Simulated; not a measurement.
MgB2 in space group P6/mmm (No. 191; Mg on 1a, B on 2d) is relaxed with r²SCAN (plane waves, PAW). What lattice parameters of the conventional cell result?

a = 3.065 Å, c = 3.523 Å.

Is it a metal or does it have a gap at this level?

No gap at this level.

Measured, for comparison: a (Å) 3.083 [room temperature; 300 K; as given in I. Loa, K. Kunc, K. Syassen et al., Physical review. B, Condensed matter (2002), arXiv:cond-mat/0206051] against 3.065; c (Å) 3.521 [room temperature; 300 K; as given in I. Loa, K. Kunc, K. Syassen et al., Physical review. B, Condensed matter (2002), arXiv:cond-mat/0206051] against 3.523. The calculation is for a static lattice.

The cell was relaxed with r²SCAN under the symmetry of its start.

Potentials: the later of the program's two PAW sets.
